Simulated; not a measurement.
# SiNHO+ (doublet): correlated methods under varied settings, part 2 of 2

Gaussian basis; the settings change from run to run.

## (7) CASCI(9,6)/STO-3G

The input, in.yaml:

```yaml
crystal:
  periodic: [false, false, false]
  atoms:
    - {symbol: N, position_ang: [0.000012, -0.239716, 0.953850]}
    - {symbol: Si, position_ang: [0.000042, -0.027109, -0.589510]}
    - {symbol: O, position_ang: [-0.000001, -0.130416, -2.095112]}
    - {symbol: H, position_ang: [-0.000052, 0.397241, 1.730772]}
basis:
  gaussian: {orbitals: STO-3G, point_charges: [{charge: 0.50, position_ang: [2.866, -0.956, 0.635]}]}
total_charge: 1
magnetization: {spin_polarized: false, initial_magnetization: 1}
correlation: {active_space: {window: {electrons: 9, orbitals: 6}, fixed_orbitals: true, states: [{multiplicity: 2, weights: [1, 1, 1]}, {multiplicity: 4, weights: [1]}]}}
accuracy: high
```

Launch:

```console
> dft run in.yaml --threads 1 --pin off --events-out ev --progress --plain --max-ram 2393MiB
```

The program printed, shortened:

```text
Functional definition: HF
  name "HF"
  cite "Fock, Z. Phys. 61, 126 (1930) doi:10.1007/BF01340294"
  parent pbe
[...]
347 factors; integrals over basis functions are off by at most 2.9e-8 eV
[...]
mean field -11246.85319617 eV, -413.3142315685 hartree, gradient 1.8e-8 eV, S^2 0.750000; 8 other end points of the search recorded, 0 dependent functions left out
reference -11246.85319617 eV, -413.3142315685 hartree; 15, 14 occupied and 5, 6 virtual orbitals, 347 factors
state -11247.76112412 eV, -413.3475973053 hartree
state -11247.12402515 eV, -413.3241843499 hartree
state -11244.74459676 eV, -413.2367419693 hartree
state -11243.75763984 eV, -413.2004719713 hartree
Total energy: -11245.84684647 eV, -413.2772488989 hartree
```

Wall time 0.36 s (1 thread of Arm Neoverse V1, shared host).

From the report: 90 determinants; active occupations (of the averaged states) 1.98, 1.92, 1.77, 1.49, 1.42, 0.43.

## (8) BCCD on UHF/STO-3G

The input, in.yaml:

```yaml
crystal:
  periodic: [false, false, false]
  atoms:
    - {symbol: N, position_ang: [0.000012, -0.239716, 0.953850]}
    - {symbol: Si, position_ang: [0.000042, -0.027109, -0.589510]}
    - {symbol: O, position_ang: [-0.000001, -0.130416, -2.095112]}
    - {symbol: H, position_ang: [-0.000052, 0.397241, 1.730772]}
basis:
  gaussian: {orbitals: STO-3G}
total_charge: 1
magnetization: {spin_polarized: true, initial_magnetization: 1}
correlation: {method: bccd, electrons: outside_noble_gas}
```

Launched as before.

The program printed, shortened:

```text
Functional definition: HF
  name "HF"
  cite "Fock, Z. Phys. 61, 126 (1930) doi:10.1007/BF01340294"
  parent pbe
[...]
246 factors; integrals over basis functions are off by at most 3.0e-5 eV
[...]
mean field -11250.11363394 eV, -413.4340504463 hartree, gradient 2.7e-6 eV, S^2 1.239657; 10 other end points of the search recorded, 0 dependent functions left out
determinant -11250.11363394 eV, -413.4340504463 hartree, with singles and doubles -11254.82168967 eV, -413.6070683034 hartree
determinant -11249.95015431 eV, -413.4280426807 hartree, with singles and doubles -11254.36742617 eV, -413.5903744276 hartree
determinant -11248.70733210 eV, -413.3823698070 hartree, with singles and doubles -11253.97086607 eV, -413.5758011125 hartree
determinant -11250.11363394 eV, -413.4340504463 hartree, with singles and doubles -11254.87133511 eV, -413.6088927395 hartree
determinant -11249.95015431 eV, -413.4280426807 hartree, with singles and doubles -11254.42298700 eV, -413.5924162502 hartree
7 core orbitals not correlated: weight in the atoms' cores, before any rotation towards them, 1.000 or more for the frozen orbitals, at most 0.000 for the correlated occupied ones
reference -11250.11363394 eV, -413.4340504463 hartree; 8, 7 occupied and 5, 6 virtual orbitals, 246 factors
second order -3.16868767 eV of doubles, -0.00000000 eV of singles
cycle   1  -4.44468759 eV  change    3.1e-1 eV  update   7.9e-2
[...]
cycle  16  -4.51212044 eV  change   -4.6e-6 eV  update   6.4e-6
WARN: the results are in doubt because among natural orbitals full CI differs from the method by -0.393 eV
Total energy: -11254.62575438 eV, -413.5998678142 hartree
In doubt: among natural orbitals full CI differs from the method by -0.393 eV
```

Run time: 1.3 s. Hardware: 1 thread of Arm Neoverse V1, shared host.

From the report: ⟨S²⟩ of the determinant 1.240 (pure doublet: 0.75); correlation -4.5121 eV; largest double amplitude 0.14. The program marks this result as in doubt; its last lines say why.

## (9) CCSD(T) on ROHF/6-31G*

in.yaml: that of step 8 with these lines changed.

```diff
@@ -8,5 +8,5 @@
 basis:
-  gaussian: {orbitals: STO-3G}
+  gaussian: {orbitals: "6-31G*"}
 total_charge: 1
-magnetization: {spin_polarized: true, initial_magnetization: 1}
-correlation: {method: bccd, electrons: outside_noble_gas}
+magnetization: {spin_polarized: false, initial_magnetization: 1}
+correlation: {method: ccsd_t, electrons: outside_noble_gas}
```

Launched as before.

The program printed, shortened:

```text
Functional definition: HF
  name "HF"
  cite "Fock, Z. Phys. 61, 126 (1930) doi:10.1007/BF01340294"
  parent pbe
[...]
460 factors; integrals over basis functions are off by at most 8.2e-4 eV
[...]
mean field -11385.22015291 eV, -418.3991234400 hartree, gradient 3.0e-6 eV, S^2 0.750000; 9 other end points of the search recorded, 0 dependent functions left out
[...]
determinant -11385.22015291 eV, -418.3991234400 hartree, with singles and doubles -11396.41017335 eV, -418.8103491063 hartree
determinant -11384.84720200 eV, -418.3854177469 hartree, with singles and doubles -11396.03360985 eV, -418.7965106530 hartree
determinant -11384.45737967 eV, -418.3710920405 hartree, with singles and doubles -11395.71739538 eV, -418.7848899856 hartree
determinant -11384.36688093 eV, -418.3677662732 hartree, with singles and doubles -11395.45360219 eV, -418.7751957645 hartree
determinant -11383.98094857 eV, -418.3535835205 hartree, with singles and doubles -11396.23611818 eV, -418.8039526967 hartree
determinant -11385.22015291 eV, -418.3991234400 hartree, with singles and doubles -11396.43634374 eV, -418.8113108504 hartree
determinant -11384.84720200 eV, -418.3854177469 hartree, with singles and doubles -11396.06912109 eV, -418.7978156670 hartree
determinant -11383.98094857 eV, -418.3535835205 hartree, with singles and doubles -11396.33712442 eV, -418.8076646077 hartree
7 core orbitals not correlated: weight in the atoms' cores, before any rotation towards them, 1.000 or more for the frozen orbitals, at most 0.000 for the correlated occupied ones
reference -11385.22015291 eV, -418.3991234400 hartree; 8, 7 occupied and 36, 37 virtual orbitals, 460 factors
second order -10.82592656 eV of doubles, -0.06547703 eV of singles
cycle   1  -11.21618585 eV  change    5.0e-6 eV  update   2.8e-6
perturbative correction -0.45390055 eV, -0.0166805377 hartree
Total energy: -11396.89023931 eV, -418.8279912049 hartree
```

Wall time 14 s (1 thread of Arm Neoverse V1, shared host).

From the report: correlation -11.6701 eV; T1 0.046; largest double amplitude 0.07.

## (10) BCCD on UHF/def2-SVP

in.yaml: that of step 9 with these lines changed.

```diff
@@ -8,5 +8,6 @@
 basis:
-  gaussian: {orbitals: "6-31G*"}
+  gaussian: {orbitals: def2-SVP}
 total_charge: 1
-magnetization: {spin_polarized: false, initial_magnetization: 1}
-correlation: {method: ccsd_t, electrons: outside_noble_gas}
+magnetization: {spin_polarized: true, initial_magnetization: 1}
+correlation: {method: bccd, electrons: valence}
+output: {forces: true}
```

The command is unchanged.

The program printed, shortened:

```text
Functional definition: HF
  name "HF"
  cite "Fock, Z. Phys. 61, 126 (1930) doi:10.1007/BF01340294"
  parent pbe
[...]
489 factors; integrals over basis functions are off by at most 5.4e-4 eV
[...]
mean field -11380.38175636 eV, -418.2213156462 hartree, gradient 1.1e-6 eV, S^2 0.773969; 21 other end points of the search recorded, 0 dependent functions left out
determinant -11380.38175636 eV, -418.2213156462 hartree, with singles and doubles -11391.70610451 eV, -418.6374777652 hartree
determinant -11380.25694270 eV, -418.2167288290 hartree, with singles and doubles -11391.38385649 eV, -418.6256353688 hartree
determinant -11379.48583048 eV, -418.1883909775 hartree, with singles and doubles -11390.67904664 eV, -418.5997340843 hartree
determinant -11377.82090740 eV, -418.1272061829 hartree, with singles and doubles -11387.54872373 eV, -418.4846968392 hartree
[...]
7 core orbitals not correlated: weight in the atoms' cores, before any rotation towards them, 1.000 or more for the frozen orbitals, at most 0.000 for the correlated occupied ones
reference -11380.38175636 eV, -418.2213156462 hartree; 8, 7 occupied and 36, 37 virtual orbitals, 489 factors
second order -11.00649431 eV of doubles, -0.00000000 eV of singles
cycle   1  -11.18135528 eV  change    1.6e-1 eV  update   5.1e-2
[...]
cycle  20  -11.24485659 eV  change    1.1e-7 eV  update   1.1e-7
[...]
Total energy: -11391.62661295 eV, -418.6345565039 hartree
Atom 0 at     0.000012    -0.239716     0.953850 Å, force    -0.000017    -0.756769     3.743679 eV/Å
Atom 1 at     0.000042    -0.027109    -0.589510 Å, force     0.000002     0.238121    -4.859766 eV/Å
Atom 2 at    -0.000001    -0.130416    -2.095112 Å, force     0.000059     0.090209    -0.023945 eV/Å
Atom 3 at    -0.000052     0.397241     1.730772 Å, force    -0.000044     0.428439     1.140032 eV/Å
Dipole moment:     0.000018     0.352678     0.979663 e Å
```

It took 31 s on 1 thread of Arm Neoverse V1, shared host.

From the report: ⟨S²⟩ of the determinant 0.774 (pure doublet: 0.75); correlation -11.2449 eV; largest double amplitude 0.07.

## (11) All runs side by side

 † marks a result that the program doubts.

```
                                                            level         correlated  functions  energy (eV)    time
                               BCCD/cc-pVDZ (on B3LYP orbitals) †  outside noble gas         51  -11397.0371    12 s
                                                  HF (ROHF)/6-31G                            33  -11381.6184   0.6 s
                                             CCSD on ROHF/cc-pVDZ  outside noble gas         51  -11397.2013    12 s
                                          BCCD(T) on ROHF/cc-pVDZ  outside noble gas         51  -11397.6931   3.1 s
                   CCSD(T) on UHF/cc-pVDZ (beside a point charge)  outside noble gas         51  -11393.8543    27 s
CASCI(9,6)/STO-3G (mean of several states, beside a point charge)                            20  -11245.8468  0.36 s
                                             BCCD on UHF/STO-3G †  outside noble gas         20  -11254.6258   1.3 s
                                           CCSD(T) on ROHF/6-31G*  outside noble gas         51  -11396.8902    14 s
                                             BCCD on UHF/def2-SVP            valence         51  -11391.6266    31 s
```

## (12) Results

This closing draws on all 2 parts.

| quantity | value |
| --- | --- |
| runs | 9 |
| quickest | CASCI(9,6)/STO-3G (mean of several states, beside a point charge), 0.36 s |
| slowest | BCCD on UHF/def2-SVP, 31 s |

Total energies in different bases, with other cores or another treatment of relativity can't be set against each other. BCCD on UHF/def2-SVP took 86 times as long as CASCI(9,6)/STO-3G (mean of several states, beside a point charge); the jobs differ in more than the method.
